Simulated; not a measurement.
**Data sheet: Ag (DFT)**

Ag:
Space group Fm-3m (No. 225); a = 4.105 Å, b = 4.105 Å, c = 4.105 Å, α = 90.00°, β = 90.00°, γ = 90.00°

```
atom  site  symmetry       x       y       z
----  ----  --------  ------  ------  ------
Ag      4a      m-3m  0.0000  0.0000  0.0000
```
(The calculation used a cell of 1 atom; values per cell refer to that cell.)

Space group Fm-3m (No. 225), fcc (Cu type); conventional cell a = b = c = 4.1048 Å, α = β = γ = 90.00°.

Method: the unnamed program at the r²SCAN level (PAW). The cell and atoms are relaxed at this level. Other levels are named where they apply.

### Cell and energy

```json
{
  "volume_per_atom": "17.29 Å³",
  "density": "10.36 g/cm³"
}
```

### Electronic structure

```json
{
 "electronic_character": "metallic (no gap)",
 "Density of states at the Fermi level": "0.26 states/eV per atom (mean over ±0.08 eV)",
 "Gap with spin–orbit coupling": "none (metallic)"
}
```

### Mechanics

```json
{
 "Bulk modulus (Birch–Murnaghan fit)": "102 GPa",
 "Pressure derivative B′": "5.8",
 "Elastic constants (relaxed ions, GPa)": "C11 = 122, C12 = 93.1, C44 = 42.2",
 "mechanical_stability": "stable (all eigenvalues of C positive)",
 "hill_bulk_and_shear_moduli": "103 and 27.6 GPa",
 "Young's modulus": "76.1 GPa",
 "Poisson's ratio": "0.38",
 "debye_temperature_from_the_elastic_constants": "212 K"
}
```

Measured values beside these (the calculation is for a static lattice, so differences also hold thermal and zero-point effects unless the basis says static lattice):

| quantity | measured | r²SCAN | basis and source |
|---|---|---|---|
| a (Å) | 4.062 | 4.105 | static lattice; 0 K; static lattice: zero-point anharmonic expansion removed; as given in Daniel Mejia-Rodriguez, S. B. Trickey, Physical review. B. (2018), arXiv:1807.09216 |
| B₀ (GPa) | 110 | 102 | static lattice; 0 K; corrected for temperature and zero-point phonon effects; as given in H. Levämäki, M. P. J. Punkkinen, K. Kokko et al., Physical Review B (2014), arXiv:1402.3671 |
| C11 (GPa) | 131 | 122 | 0 K or low temperature; 0 K; low-temperature values given for 0 K; zero-point effects included; as given in Changle Li, Song Lu, Levente Vitos, Scripta Materialia (2021), arXiv:2102.01972 |
| C12 (GPa) | 97.3 | 93.1 | 0 K or low temperature; 0 K; low-temperature values given for 0 K; zero-point effects included; as given in Changle Li, Song Lu, Levente Vitos, Scripta Materialia (2021), arXiv:2102.01972 |
| C44 (GPa) | 51.1 | 42.2 | 0 K or low temperature; 0 K; low-temperature values given for 0 K; zero-point effects included; as given in Changle Li, Song Lu, Levente Vitos, Scripta Materialia (2021), arXiv:2102.01972 |

Symmetry was held in the r²SCAN relaxation. The run is not spin-polarised. As this level gives no gap, shear constants depend on the k-mesh and smearing (Fermi–Dirac, 0.1 eV here). Spin–orbit coupling is left out wherever it is not named.

Potentials: the earlier of the program's two PAW sets. The files were generated under PBE; for other functionals the program regenerates the frozen cores, and for LDA and PBEsol the local potential too.
